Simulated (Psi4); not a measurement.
# HBS (hydrogen boron sulfide) at TPSS/def2-TZVPPD

What is the vertical singlet–triplet gap of HBS (hydrogen boron sulfide) at TPSS/def2-TZVPPD? 

The results are computed with Psi4 1.11.

**What was measured.**

From NIST CCCBDB, for the gas: dipole moment 1.3 D.

The runs below are set against these values where they give the same quantity.

### Step 1. The molecule

HBS: 3 atoms, total charge 0, spin state singlet. As SMILES, `B=S`. The shape is that of a PBE0-D4/def2-TZVP optimisation.

Bond lengths: B1–S2 1.598 Å, B1–H3 1.175 Å. Angles: S2–B1–H3 180.0°.

### Step 2. Energy and forces at TPSS/def2-TZVPPD

bhs.in reads:

```
memory 2200 mb

molecule m {
  0 1
  B     -0.038660    -0.014560     0.134750
  S      0.399170     0.147640    -1.393290
  H     -0.360510    -0.133080     1.258530
  symmetry c1
}

set globals {
  basis                def2-TZVPPD
  reference            rks
  puream               true
  e_convergence        1e-09
  d_convergence        1e-08
  scf_type             pk
  dft_radial_points    99
  dft_spherical_points 590
}

E, wfn = gradient('tpss', return_wfn=True)
```

Run with:

```bash
psi4 -n 1 bhs.in bhs.out
```

bhs.out, cut to the lines that bear on the results:

```text
[...]
  Running in c1 symmetry.
[...]
  Nuclear repulsion =   31.801084826958359
[...]
  Multiplicity = 1
[...]
  Nalpha       = 11
  Nbeta        = 11
[...]
    Number of basis functions: 105
[...]
   @RKS iter   1:  -423.54346510217346   -2.38073e-01   5.52871e-03 DIIS/ADIIS
[...]
   @RKS iter  10:  -423.70320124145235   -3.97904e-12   5.51008e-09 DIIS
[...]
    Orbital Energies [Eh]
    ---------------------
    Doubly Occupied:
       1A    -88.353000     2A     -7.736488     3A     -6.646839
       4A     -5.712358     5A     -5.712211     6A     -5.712211
       7A     -0.677303     8A     -0.446932     9A     -0.348609
      10A     -0.274225    11A     -0.274225
[...]
  @RKS Final Energy:  -423.70320124145235
   => Energetics <=
    Nuclear Repulsion Energy =             31.8010848269583590
    One-Electron Energy =                -646.6858708237214159
    Two-Electron Energy =                 221.3065319205784363
    DFT Exchange-Correlation Energy =     -30.1249471652677059
    Empirical Dispersion Energy =           0.0000000000000000
    VV10 Nonlocal Energy =                  0.0000000000000000
    Total Energy =                       -423.7032012414523479
[...]
 Multipole Moments:
 ------------------------------------------------------------------------------------
     Multipole            Electronic (a.u.)      Nuclear  (a.u.)        Total (a.u.)
 ------------------------------------------------------------------------------------
 L = 1.  Multiply by 2.5417464519 to convert [e a0] to [Debye]
 Dipole X            :          0.5423354           -1.0652455           -0.5229101
 Dipole Y            :          0.0555987           -0.1098397           -0.0542410
 Dipole Z            :         -0.0000000            0.0000000           -0.0000000
 Magnitude           :                                                    0.5257158
[...]
  -Total Gradient:
     Atom            X                  Y                   Z
    ------   -----------------  -----------------  -----------------
       1        0.008659945892     0.000859039860     0.000000000002
       2       -0.007728250557    -0.000785575741    -0.000000000003
       3       -0.000941035060    -0.000074465204     0.000000000000
[...]
```

Wall time 17 s (1 thread of Intel Xeon 6975P-C (Granite Rapids), shared host); peak memory 1 GiB.

### Step 3. The triplet: a single-point energy at UTPSS/def2-TZVPPD

calc.inp reads:

```
memory 2.2 GB

molecule geom {
  0 3
  B     -0.038660    -0.014560     0.134750
  S      0.399170     0.147640    -1.393290
  H     -0.360510    -0.133080     1.258530
  symmetry c1
}

set reference uks
set puream true
set e_convergence 1e-09
set d_convergence 1e-08
set scf_type pk
set dft_radial_points 99
set dft_spherical_points 590
set maxiter 100

e, wfn = energy("tpss/def2-TZVPPD", return_wfn=True)
```

Run with:

```bash
psi4 -i calc.inp -o calc.out -n 1
```

calc.out, cut to the lines that bear on the results:

```text
[...]
  Running in c1 symmetry.
[...]
  Nuclear repulsion =   31.801084826958359
[...]
  Multiplicity = 3
[...]
  Nalpha       = 12
  Nbeta        = 10
[...]
    Number of basis functions: 105
[...]
   @UKS iter   1:  -423.37110054705914   -6.57084e-02   5.34611e-03 ADIIS/DIIS
[...]
   @UKS iter  13:  -423.53735067372133   -2.61480e-12   3.41834e-09 DIIS
[...]
   @S^2 Observed:                2.011067407E+00
[...]
    Orbital Energies [Eh]
    ---------------------
    Alpha Occupied:
       1A    -88.409050     2A     -7.790177     3A     -6.611794
       4A     -5.776116     5A     -5.763323     6A     -5.762053
       7A     -0.734488     8A     -0.439219     9A     -0.364289
      10A     -0.349598    11A     -0.307972    12A     -0.118504
    Alpha Virtual:
      13A     -0.078027    14A     -0.010994    15A      0.013993
      16A      0.021886    17A      0.028279    18A      0.041283
      19A      0.076539    20A      0.081906    21A      0.083884
      22A      0.112715    23A      0.123003    24A      0.134026
      25A      0.154452    26A      0.170149    27A      0.175371
[...]
  @UKS Final Energy:  -423.53735067372133
   => Energetics <=
    Nuclear Repulsion Energy =             31.8010848269583590
    One-Electron Energy =                -645.8751808098525089
    Two-Electron Energy =                 220.6926443007411649
    DFT Exchange-Correlation Energy =     -30.1558989915683320
    Empirical Dispersion Energy =           0.0000000000000000
    VV10 Nonlocal Energy =                  0.0000000000000000
    Total Energy =                       -423.5373506737213347
[...]
 Multipole Moments:
 ------------------------------------------------------------------------------------
     Multipole            Electronic (a.u.)      Nuclear  (a.u.)        Total (a.u.)
 ------------------------------------------------------------------------------------
 L = 1.  Multiply by 2.5417464519 to convert [e a0] to [Debye]
 Dipole X            :          1.2284389           -1.0652455            0.1631934
 Dipole Y            :          0.1271168           -0.1098397            0.0172770
 Dipole Z            :          0.0000496            0.0000000            0.0000496
 Magnitude           :                                                    0.1641054
[...]
```

Run time: 23 s. Hardware: 1 thread of Intel Xeon 6975P-C (Granite Rapids), shared host; peak memory 1 GiB.

### Step 4. Outcome

At TPSS/def2-TZVPPD:

```
                                        quantity          value
                           singlet: total energy  -423.70320 Eh
                          singlet: dipole moment         1.34 D
                            singlet: HOMO energy       -7.46 eV
                            singlet: LUMO energy       -1.98 eV
                          singlet: HOMO–LUMO gap        5.48 eV
               singlet: largest force on an atom     0.447 eV/Å
                           triplet: total energy  -423.53735 Eh
                          triplet: dipole moment         0.42 D
     triplet: HOMO energy (highest over α and β)       -3.22 eV
                                   triplet: ⟨S²⟩          2.011
vertical energy of the triplet above the singlet       4.513 eV
```

In words: At this shape the triplet lies 4.51 eV (435 kJ/mol) above the singlet. The largest force (singlet) is 0.45 eV/Å: the shape isn't a stationary point for this species at this level. At TPSS/def2-TZVPPD: Experiment gives 1.30 D for the dipole moment (NIST CCCBDB), so the computed value is 0.04 D (2.8 %) too high.
